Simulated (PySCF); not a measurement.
`CC(C)(C)CO`: ΔSCF against reference XPS values

The experiment to reproduce (core binding energies): C 1s of C5 291.88 eV [1]. Sources and the comparison follow the method.

Compound: C5H12O.
Structure used (PBE0-D3(BJ)/def2-TZVP), in Å, numbered top down from 1:
```xyz
18
C5H12O angstrom
C     -0.7427   -0.8044    1.0213
C      0.1425   -0.0642    0.0226
C      0.9038    1.0503    0.7306
C      1.1210   -1.0441   -0.6145
C     -0.7186    0.5272   -1.0960
O     -1.6758    1.4682   -0.6621
H     -0.1357   -1.2898    1.7896
H     -1.3361   -1.5800    0.5269
H     -1.4245   -0.1224    1.5377
H      1.5902    1.5515    0.0424
H      0.2156    1.8009    1.1235
H      1.4923    0.6521    1.5615
H      1.7797   -1.4793    0.1415
H      0.5956   -1.8645   -1.1120
H      1.7499   -0.5458   -1.3577
H     -0.0755    1.0620   -1.8008
H     -1.2005   -0.2925   -1.6493
H     -2.3451    1.0050   -0.1532
```

Method used: delta-SCF UKS SCAN, pcX-3 on the ionised atom, pcseg-2 elsewhere, spin-free X2C (PySCF 2.14.0). Vertical ΔSCF values, vacuum level as zero.

| atom | environment | level | this calculation (eV) | reference (eV) | difference (eV) | source |
| --- | --- | --- | --- | --- | --- | --- |
| C5 | carbinol carbon (C–OH) | C 1s | 291.74 | 291.88 | -0.14 | [1] |

[1] measured, gas; Abu-samha, Wang, Carroll, Saethre, Boerve, Phys. Chem. Chem. Phys. 2026 (oxygen 1s photoelectron spectroscopy of gaseous alcohols) Note: vertical.

**Question.** How far is it from the measured entries?

**Answer.** The one measured value differs by -0.14 eV, too little evidence for a typical error. The calculation is vertical and has no vibrational structure, and measured positions depend on the energy calibration.

**Question.** What does the calculation give for the levels without a reference value here?

**Answer.** C1/C3/C4 C 1s 290.41 eV; C2 C 1s 290.51 eV; O6 O 1s 538.48 eV.

Lowest listed C 1s: C1/C3/C4, bonded to C and 3 H. Highest, 1.33 eV above it: C5, bonded to O, C and 2 H.

Topologically equivalent atoms share the value of their first member; where this conformer doesn't relate them by symmetry, their own values could differ. Isolated species at its PBE0-D3(BJ)/def2-TZVP geometry (one conformer only).

Run time: the PySCF run behind this (18 atoms in its input) needed 8.5 min of wall time on 2 threads of Intel Xeon at 2.5 GHz, with a peak memory of 2.4 GiB. The host was shared with other jobs, which can slow a run.
